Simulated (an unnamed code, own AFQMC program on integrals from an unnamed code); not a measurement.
# B₂ (triplet): AFQMC on the coupled-cluster ladder, cc-pVQZ

Aim: compute B₂ (triplet) with auxiliary-field quantum Monte Carlo on the same integrals as coupled cluster, and set the energies side by side.

Computed with the unnamed code, Gaussian basis, and an in-house AFQMC program on its integrals; all values are calculated. Level: cc-pVQZ, frozen cores.

To be run: PBE (unrestricted); CCSD(T) on UHF; r2SCAN (unrestricted); PBE0 (unrestricted); B3LYP (unrestricted); CCSDT(Q) on UHF; wB97M-V (unrestricted); CCSD(T) on UHF; B2PLYP (unrestricted); CCSD(T) on UHF; Phaseless AFQMC, CISD trial on UHF.

4 further runs of the same task are left out: 1 for a known fault of the program, 3 that didn't finish.

**1. The geometry**

The geometry is a PBE0/def2-TZVP stationary point (not a proven minimum) of the parent state, kept for this charge and spin.

2 atoms, charge 0, spin multiplicity 3.

Atoms are counted from 1 here; the program's logs count them from 0.

Bond lengths: B1–B2 1.641 Å.

**2. PBE (unrestricted)**

File in.yaml:

```yaml
crystal:
  periodic: [false, false, false]
  atoms:
    - {symbol: B, position_ang: [0.000000, 0.000000, 0.000000]}
    - {symbol: B, position_ang: [0.000000, 0.000000, 1.640578]}
basis:
  gaussian: {orbitals: cc-pVQZ}
magnetization: {spin_polarized: true, initial_magnetization: 2}
hamiltonian: {xc: {name: PBE}}
output: {orbitals: {seedname: orbitals}}
```

Run with:

```
> dft run in.yaml --threads 1 --pin off --events-out ev --progress --plain --max-ram 5632MiB --backend cpu
```

What it wrote:

```text
Functional definition: PBE
  name "PBE"
  cite "Perdew, Burke & Ernzerhof, Phys. Rev. Lett. 77, 3865 (1996) doi:10.1103/PhysRevLett.77.3865"
  parent pbe
  parameter kappa = 0.804
  parameter beta = 0.06672455060314922
  exchange = pbe_x(kappa = kappa, mu = beta*pi^2/3)
  correlation = pbe_c(beta = beta)
332 factors; their error is unknown
mean field evaluation 1: about -1341.6776 eV, gradient 1.2e1 eV
mean field evaluation 2: about -1341.6315 eV, gradient 1.1e1 eV
mean field evaluation 4: about -1342.7478 eV, gradient 1.4e-1 eV
mean field evaluation 8: about -1342.7422 eV, gradient 5.3e-3 eV
mean field evaluation 16: about -1342.7881 eV, gradient 4.7e-1 eV
mean field evaluation 32: about -1342.7480 eV, gradient 3.9e-3 eV
mean field evaluation 64: about -1340.5565 eV, gradient 7.1e0 eV
mean field -1342.82967627 eV, -49.3480804004 hartree, gradient 2.9e-6 eV, S^2 2.453964; 9 other end points of the search recorded, 0 dependent functions left out
reference -1342.82970701 eV, -49.3480815301 hartree; 6, 4 occupied and 104, 106 virtual orbitals, 332 factors
Total energy: -1342.82970701 eV, -49.3480815301 hartree
```

Wall time 3.1 s (1 thread of AMD EPYC 7R13 (Zen 3), shared host); peak memory 1.9 GiB.

From the report: ⟨S²⟩ of the determinant 2.454 (pure triplet: 2.00).

**3. CCSD(T) on UHF**

in.yaml, as its differences from that of step 2:

```diff
@@ -8,3 +8,2 @@
 magnetization: {spin_polarized: true, initial_magnetization: 2}
-hamiltonian: {xc: {name: PBE}}
-output: {orbitals: {seedname: orbitals}}
+correlation: {method: ccsd_t, electrons: outside_noble_gas, hamiltonian_folder: ham}
```

Run with:

```
> dft run in.yaml --threads 1 --pin off --events-out ev --progress --plain --max-ram 16896MiB --backend cuda --devices 0, --max-vram 18GiB
```

What it wrote, shortened:

```text
Functional definition: HF
  name "HF"
  cite "Fock, Z. Phys. 61, 126 (1930) doi:10.1007/BF01340294"
  parent pbe
[...]
680 factors; integrals over basis functions are off by at most 1.3e-3 eV
[...]
mean field -1337.39922297 eV, -49.1485149225 hartree, gradient 2.9e-6 eV, S^2 2.893229; 26 other end points of the search recorded, 0 dependent functions left out
determinant -1337.39922297 eV, -49.1485149225 hartree, with singles and doubles -1341.17206367 eV, -49.2871642607 hartree
determinant -1336.56586957 eV, -49.1178897499 hartree, with singles and doubles -1340.94665870 eV, -49.2788807810 hartree
determinant -1336.55671805 eV, -49.1175534377 hartree, with singles and doubles -1340.32879863 eV, -49.2561748422 hartree
determinant -1336.50408754 eV, -49.1156193021 hartree, with singles and doubles -1341.03798197 eV, -49.2822368491 hartree
[...]
determinant -1336.50408754 eV, -49.1156193021 hartree, with singles and doubles -1340.87175794 eV, -49.2761282288 hartree
determinant -1335.93362229 eV, -49.0946550907 hartree, with singles and doubles -1341.30332263 eV, -49.2919879388 hartree
2 core orbitals not correlated: weight in the atoms' cores, before any rotation towards them, 1.000 or more for the frozen orbitals, at most 0.000 for the correlated occupied ones
reference -1337.39922297 eV, -49.1485149225 hartree; 4, 2 occupied and 104, 106 virtual orbitals, 680 factors
second order -2.88772457 eV of doubles, -0.00000000 eV of singles
cycle   1  -3.74564737 eV  change    1.1e-6 eV  update   3.6e-6
[...]
cycle   5  -3.74563702 eV  change    1.4e-6 eV  update   7.5e-7
perturbative correction -0.31111702 eV, -0.0114333397 hartree
WARN: the results are in doubt because among natural orbitals full CI differs from the method by -0.141 eV
Total energy: -1341.45597702 eV, -49.2975978838 hartree
In doubt: among natural orbitals full CI differs from the method by -0.141 eV
```

It took 13 s on 1 × NVIDIA H100 80GB HBM3 with 1 thread of AMD EPYC 7R13 (Zen 3), shared host; peak host memory 1.9 GiB.

From the report: ⟨S²⟩ of the determinant 2.893 (pure triplet: 2.00); correlation -4.0568 eV; T1 0.080; largest double amplitude 0.13. The determinant is far from a pure spin state, so its energy mixes those of several spin states (harmless only where they are near-degenerate, as at dissociation). Mind the lines of doubt at the end of the log.

This run also writes the integrals to the folder ham.

**4. r2SCAN (unrestricted)**

in.yaml, as its differences from that of step 3:

```diff
@@ -8,2 +8,2 @@
 magnetization: {spin_polarized: true, initial_magnetization: 2}
-correlation: {method: ccsd_t, electrons: outside_noble_gas, hamiltonian_folder: ham}
+hamiltonian: {xc: {name: r2SCAN}}
```

Run with:

```
> dft run in.yaml --threads 1 --pin off --events-out ev --progress --plain --max-ram 5632MiB --backend cpu
```

What it wrote, shortened:

```text
Functional definition: r2SCAN
  name "r2SCAN"
  cite "Furness, Kaplan, Ning, Perdew & Sun, J. Phys. Chem. Lett. 11, 8208 (2020) doi:10.1021/acs.jpclett.0c02405"
  cite "Furness, Kaplan, Ning, Perdew & Sun, J. Phys. Chem. Lett. 11, 9248 (2020) doi:10.1021/acs.jpclett.0c03077"
  parent r2scan
[...]
332 factors; their error is unknown
[...]
mean field -1344.29396339 eV, -49.4018919594 hartree, gradient 1.2e-5 eV, S^2 2.684544; 9 other end points of the search recorded, 0 dependent functions left out
reference -1344.29397738 eV, -49.4018924737 hartree; 6, 4 occupied and 104, 106 virtual orbitals, 332 factors
Total energy: -1344.29397738 eV, -49.4018924737 hartree
```

Wall time 13 s (1 thread of AMD EPYC 7R13 (Zen 3), shared host); peak memory 1.9 GiB.

From the report: ⟨S²⟩ of the determinant 2.685 (pure triplet: 2.00). The determinant is far from a pure spin state, so its energy mixes those of several spin states (harmless only where they are near-degenerate, as at dissociation).

**5. PBE0 (unrestricted)**

in.yaml, as its differences from that of step 4:

```diff
@@ -8,2 +8,3 @@
 magnetization: {spin_polarized: true, initial_magnetization: 2}
-hamiltonian: {xc: {name: r2SCAN}}
+hamiltonian: {xc: {name: PBE0}}
+output: {orbitals: {seedname: orbitals}}
```

The command is unchanged.

What it wrote, shortened:

```text
Functional definition: PBE0
  name "PBE0"
  cite "Adamo & Barone, J. Chem. Phys. 110, 6158 (1999) doi:10.1063/1.478522"
  cite "Perdew, Burke & Ernzerhof, Phys. Rev. Lett. 77, 3865 (1996) doi:10.1103/PhysRevLett.77.3865"
  parent pbe
[...]
342 factors; their error is unknown
[...]
mean field -1343.00076748 eV, -49.3543678862 hartree, gradient 8.3e-6 eV, S^2 2.645995; 6 other end points of the search recorded, 0 dependent functions left out
reference -1343.00079151 eV, -49.3543687693 hartree; 6, 4 occupied and 104, 106 virtual orbitals, 342 factors
Total energy: -1343.00079151 eV, -49.3543687693 hartree
```

Run time: 4.8 s. Hardware: 1 thread of AMD EPYC 7R13 (Zen 3), shared host; peak memory 1.9 GiB.

From the report: ⟨S²⟩ of the determinant 2.646 (pure triplet: 2.00). The determinant is far from a pure spin state, so its energy mixes those of several spin states (harmless only where they are near-degenerate, as at dissociation).

**6. B3LYP (unrestricted)**

in.yaml, as its differences from that of step 5:

```diff
@@ -8,3 +8,2 @@
 magnetization: {spin_polarized: true, initial_magnetization: 2}
-hamiltonian: {xc: {name: PBE0}}
-output: {orbitals: {seedname: orbitals}}
+hamiltonian: {xc: {name: B3LYP}}
```

The command is unchanged.

What it wrote, shortened:

```text
Functional definition: B3LYP
  name "B3LYP"
  cite "Stephens, Devlin, Chabalowski & Frisch, J. Phys. Chem. 98, 11623 (1994) doi:10.1021/j100096a001"
  cite "Becke, Phys. Rev. A 38, 3098 (1988) doi:10.1103/PhysRevA.38.3098"
  cite "Lee, Yang & Parr, Phys. Rev. B 37, 785 (1988) doi:10.1103/PhysRevB.37.785"
  cite "Vosko, Wilk & Nusair, Can. J. Phys. 58, 1200 (1980) doi:10.1139/p80-159"
[...]
332 factors; their error is unknown
[...]
mean field -1345.09404009 eV, -49.4312942359 hartree, gradient 5.6e-6 eV, S^2 2.530009; 5 other end points of the search recorded, 0 dependent functions left out
reference -1345.09420731 eV, -49.4313003809 hartree; 6, 4 occupied and 104, 106 virtual orbitals, 332 factors
Total energy: -1345.09420731 eV, -49.4313003809 hartree
```

Run time: 5.5 s. Hardware: 1 thread of AMD EPYC 7R13 (Zen 3), shared host; peak memory 1.9 GiB.

From the report: ⟨S²⟩ of the determinant 2.530 (pure triplet: 2.00). The determinant is far from a pure spin state, so its energy mixes those of several spin states (harmless only where they are near-degenerate, as at dissociation).

**7. CCSDT(Q) on UHF**

in.yaml, as its differences from that of step 6:

```diff
@@ -8,2 +8,2 @@
 magnetization: {spin_polarized: true, initial_magnetization: 2}
-hamiltonian: {xc: {name: B3LYP}}
+correlation: {method: ccsdt_q, electrons: outside_noble_gas}
```

Run with:

```
> dft run in.yaml --threads 1 --pin off --events-out ev --progress --plain --max-ram 16896MiB --backend cuda --devices 0, --max-vram 18GiB
```

What it wrote, shortened:

```text
Functional definition: HF
  name "HF"
  cite "Fock, Z. Phys. 61, 126 (1930) doi:10.1007/BF01340294"
  parent pbe
[...]
1298 factors; integrals over basis functions are off by at most 1.5e-7 eV
[...]
mean field -1337.39922340 eV, -49.1485149384 hartree, gradient 1.5e-6 eV, S^2 2.893229; 27 other end points of the search recorded, 0 dependent functions left out
determinant -1337.39922340 eV, -49.1485149384 hartree, with singles and doubles -1341.17206959 eV, -49.2871644782 hartree
determinant -1336.56586978 eV, -49.1178897576 hartree, with singles and doubles -1340.94667163 eV, -49.2788812561 hartree
determinant -1336.55671822 eV, -49.1175534439 hartree, with singles and doubles -1340.32880859 eV, -49.2561752081 hartree
determinant -1336.50408785 eV, -49.1156193133 hartree, with singles and doubles -1341.03799453 eV, -49.2822373106 hartree
[...]
determinant -1337.39922340 eV, -49.1485149384 hartree, with singles and doubles -1341.14487081 eV, -49.2861649416 hartree
determinant -1336.56586978 eV, -49.1178897576 hartree, with singles and doubles -1340.83539558 eV, -49.2747919366 hartree
determinant -1336.50408785 eV, -49.1156193133 hartree, with singles and doubles -1340.87175870 eV, -49.2761282567 hartree
determinant -1335.93362298 eV, -49.0946551161 hartree, with singles and doubles -1341.30333223 eV, -49.2919882913 hartree
2 core orbitals not correlated: weight in the atoms' cores, before any rotation towards them, 1.000 or more for the frozen orbitals, at most 0.000 for the correlated occupied ones
reference -1337.39922340 eV, -49.1485149384 hartree; 4, 2 occupied and 104, 106 virtual orbitals, 1298 factors
second order -2.88772721 eV of doubles, -0.00000000 eV of singles
cycle   1  -3.26654434 eV  change   -3.8e-1 eV  update   8.5e-2
[...]
cycle  31  -4.24218028 eV  change   -1.2e-7 eV  update   2.3e-7
perturbative correction -0.07329594 eV, -0.0026935762 hartree
Total energy: -1341.71469962 eV, -49.3071057643 hartree
```

It took 23 s on 1 × NVIDIA H100 80GB HBM3 with 1 thread of AMD EPYC 7R13 (Zen 3), shared host; peak host memory 1.9 GiB.

From the report: ⟨S²⟩ of the determinant 2.893 (pure triplet: 2.00); correlation -4.3155 eV; T1 0.147; largest double amplitude 0.36. The determinant is far from a pure spin state, so its energy mixes those of several spin states (harmless only where they are near-degenerate, as at dissociation).

**8. wB97M-V (unrestricted)**

in.yaml, as its differences from that of step 7:

```diff
@@ -8,2 +8,3 @@
 magnetization: {spin_polarized: true, initial_magnetization: 2}
-correlation: {method: ccsdt_q, electrons: outside_noble_gas}
+hamiltonian: {xc: {name: wB97M-V}}
+output: {orbitals: {seedname: orbitals}}
```

Run with:

```
> dft run in.yaml --threads 1 --pin off --events-out ev --progress --plain --max-ram 5632MiB --backend cpu
```

What it wrote, shortened:

```text
Functional definition: wB97M-V
  name "wB97M-V"
  cite "Mardirossian & Head-Gordon, J. Chem. Phys. 144, 214110 (2016) doi:10.1063/1.4952647"
  cite "Becke, J. Chem. Phys. 107, 8554 (1997) doi:10.1063/1.475007"
  cite "Vydrov & Van Voorhis, J. Chem. Phys. 133, 244103 (2010) doi:10.1063/1.3521275"
  # Of w^i u^j: cxij and so on, Table III.
[...]
  gx(w, u) = 1 - cx + cx01*u + cx10*w
  gss(w, u) = css00 + css04*u^4 + css10*w + css20*w^2 + css43*w^4*u^3
  gos(w, u) = cos00 + cos10*w + (cos20 + cos21*u)*w^2 + (cos60 + cos61*u)*w^6
[...]
      + integral(e_c_pw_mod_opposite_spin*gos(b97_w_opposite, b97_u_opposite)) + vv10(b, c)
332 factors; their error is unknown
124 factors; integrals over basis functions are off by at most 2.4e-5 eV
[...]
mean field -1344.13024411 eV, -49.3958753867 hartree, gradient 3.6e-6 eV, S^2 2.511471; 7 other end points of the search recorded, 0 dependent functions left out
reference -1344.13027678 eV, -49.3958765875 hartree; 6, 4 occupied and 104, 106 virtual orbitals, 332 factors
Total energy: -1344.13027678 eV, -49.3958765875 hartree
```

Wall time 15 s (1 thread of AMD EPYC 7R13 (Zen 3), shared host); peak memory 1.9 GiB.

From the report: ⟨S²⟩ of the determinant 2.511 (pure triplet: 2.00). The determinant is far from a pure spin state, so its energy mixes those of several spin states (harmless only where they are near-degenerate, as at dissociation).

[end of part 1 of 2]
